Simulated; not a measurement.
**BH₄NaSi (SMILES [Na][BH][SiH3]): a relaxation**

Aim: see where a relaxation from this start ends.

Method: Hartree-Fock/def2-SVPD; program: unnamed code, Gaussian basis.

## (1) Where the work starts

The start, displaced at random: SMILES `[Na][BH][SiH3]`, 7 atoms, charge 0, spin multiplicity 1.

Atoms are counted from 1 here; the program's logs count them from 0.

Bond lengths: Na1–B2 2.249 Å, B2–Si3 1.987 Å, B2–H4 1.172 Å, Si3–H5 1.590 Å, Si3–H6 1.470 Å, Si3–H7 1.422 Å. Angles: Na1–B2–Si3 125.3°, Na1–B2–H4 123.8°, Si3–B2–H4 110.8°, B2–Si3–H5 109.3°, B2–Si3–H6 116.7°, B2–Si3–H7 125.4°, H5–Si3–H6 97.2°, H5–Si3–H7 100.3°, H6–Si3–H7 103.3°.

As a file:

```mol
BH4NaSi
  3D, bonds by distance, orders not assigned

  7  6  0  0  0  0  0  0  0  0999 V2000
   -2.7531   -1.0279   -0.2626 Na  0  0
   -0.5449   -1.0037    0.1642 B   0  0
    0.6345    0.5903    0.0303 Si  0  0
    0.0753   -1.9585    0.4431 H   0  0
    0.4713    1.2457   -1.4093 H   0  0
    0.2431    1.7704    0.8149 H   0  0
    2.0522    0.5780    0.1443 H   0  0
  1  2  8  0
  2  3  8  0
  2  4  8  0
  3  5  8  0
  3  6  8  0
  3  7  8  0
M  END
```

## (2) The relaxation

Contents of run/in.yaml:

```yaml
crystal:
  periodic: [false, false, false]
  atoms:
    - {symbol: Na, position_ang: [-2.753100, -1.027882, -0.262558]}
    - {symbol: B, position_ang: [-0.544922, -1.003658, 0.164167]}
    - {symbol: Si, position_ang: [0.634489, 0.590294, 0.030295]}
    - {symbol: H, position_ang: [0.075311, -1.958493, 0.443140]}
    - {symbol: H, position_ang: [0.471346, 1.245654, -1.409327]}
    - {symbol: H, position_ang: [0.243103, 1.770358, 0.814880]}
    - {symbol: H, position_ang: [2.052155, 0.578034, 0.144291]}
basis:
  gaussian: {orbitals: def2-SVPD}
hamiltonian: {xc: hf}
relax: {f_tol: 0.2, max_steps: 80, max_displacement: 0.2}
```

Command:

```bash
$ dft run in.yaml --threads 2 --pin off --events-out ev --progress --plain --max-ram 3481MiB
```

Output:

```text
Functional definition: HF
  name "HF"
  cite "Fock, Z. Phys. 61, 126 (1930) doi:10.1007/BF01340294"
  parent pbe
  exchange = exact_x
  correlation = 0
958 factors; integrals over basis functions are off by at most 4.0e-4 eV
mean field evaluation 1: about -12993.0862 eV, gradient 1.3e1 eV
mean field evaluation 2: about -12993.1162 eV, gradient 1.3e1 eV
mean field evaluation 4: about -12994.1964 eV, gradient 1.5e0 eV
mean field evaluation 8: about -12994.2151 eV, gradient 1.1e-4 eV
mean field -12994.21505391 eV, -477.5285954360 hartree, gradient 1.9e-5 eV, S^2 0.000000; 0 other end points of the search recorded, 0 dependent functions left out
the calculation of the forces begins
reference -12994.21505391 eV, -477.5285954360 hartree; 17, 17 occupied and 77, 77 virtual orbitals, 958 factors
relax step   1: F+E_penalty+E_count = -12994.21505391 eV  Δ(F+E_penalty+E_count) = +0.000e0 eV  max|allowed force component| = 2.084e0 eV/Å  Δτ_max = 0.0000 Å  (35 SCF iters, accepted)
these checks for a lower state are left out or cut short: starts, cluster_reference, orbital_swaps, neighbouring_geometries, increment
958 factors; integrals over basis functions are off by at most 4.9e-4 eV
mean field evaluation 16: about -12994.6649 eV, gradient 3.5e-3 eV
mean field -12994.66487682 eV, -477.5451261229 hartree, gradient 3.1e-5 eV, S^2 0.000000; 0 other end points of the search recorded, 0 dependent functions left out
the calculation of the forces begins
reference -12994.66487682 eV, -477.5451261229 hartree; 17, 17 occupied and 77, 77 virtual orbitals, 958 factors
relax step   2: F+E_penalty+E_count = -12994.66487682 eV  Δ(F+E_penalty+E_count) = -4.498e-1 eV  max|allowed force component| = 5.622e-1 eV/Å  Δτ_max = 0.1726 Å  (35 SCF iters, accepted)
these checks for a lower state are left out or cut short: starts, cluster_reference, orbital_swaps, neighbouring_geometries, increment
958 factors; integrals over basis functions are off by at most 5.2e-4 eV
mean field -12994.70790091 eV, -477.5467072292 hartree, gradient 2.7e-5 eV, S^2 0.000000; 0 other end points of the search recorded, 0 dependent functions left out
the calculation of the forces begins
reference -12994.70790091 eV, -477.5467072292 hartree; 17, 17 occupied and 77, 77 virtual orbitals, 958 factors
relax step   3: F+E_penalty+E_count = -12994.70790091 eV  Δ(F+E_penalty+E_count) = -4.302e-2 eV  max|allowed force component| = 1.039e-1 eV/Å  Δτ_max = 0.0894 Å  (35 SCF iters, accepted)
958 factors; integrals over basis functions are off by at most 5.2e-4 eV
mean field evaluation 32: about -12994.7063 eV, gradient 3.1e-1 eV
mean field -12994.70790091 eV, -477.5467072292 hartree, gradient 2.7e-5 eV, S^2 0.000000; 1 other end points of the search recorded, 0 dependent functions left out
the calculation of the forces begins
reference -12994.70790091 eV, -477.5467072292 hartree; 17, 17 occupied and 77, 77 virtual orbitals, 958 factors
Total energy: -12994.70790091 eV, -477.5467072292 hartree
Atom 0 at    -3.009169    -1.040750    -0.256331 Å, force     0.077769     0.012926     0.017203 eV/Å
Atom 1 at    -0.465234    -1.001910     0.153680 Å, force    -0.039567    -0.005904     0.042832 eV/Å
Atom 2 at     0.673302     0.680839    -0.037307 Å, force    -0.022460     0.061699    -0.050109 eV/Å
Atom 3 at     0.128897    -2.017260     0.444934 Å, force    -0.019935     0.015827    -0.011377 eV/Å
Atom 4 at     0.507815     1.203798    -1.430693 Å, force     0.014759     0.013655     0.013014 eV/Å
Atom 5 at     0.190323     1.775038     0.869030 Å, force     0.010006    -0.103935    -0.038210 eV/Å
Atom 6 at     2.152448     0.594553     0.181575 Å, force    -0.020571     0.005732     0.026647 eV/Å
Dipole moment:    -1.555890    -0.319106    -0.175726 e Å
```

Wall time 17 s (2 threads of AMD EPYC, shared host); peak memory 0.17 GiB.

Relaxation path:

```tsv
step	energy from step 1 (eV)	largest force component (eV/Å)
1	0.0000	2.0844
2	-0.4498	0.5622
3	-0.4928	0.1039
```

Close pairs (by a distance rule), those that changed most:

```tsv
bond	before (Å)	after (Å)	change (Å)
Na1–B2	2.249	2.577	+0.328
Si3–H5	1.590	1.497	-0.093
Si3–H7	1.422	1.498	+0.075
B2–Si3	1.987	2.041	+0.053
B2–H4	1.172	1.212	+0.040
Si3–H6	1.470	1.501	+0.031
```

## (3) What came out

```
           quantity         value
              steps             3
      energy change  -47.6 kJ/mol
 last largest force   0.1039 eV/Å
RMSD from the start       0.128 Å
```

What this shows: It converged in 3 steps at a force tolerance of 0.2 eV/Å. So loose a tolerance leaves the structure only roughly relaxed.
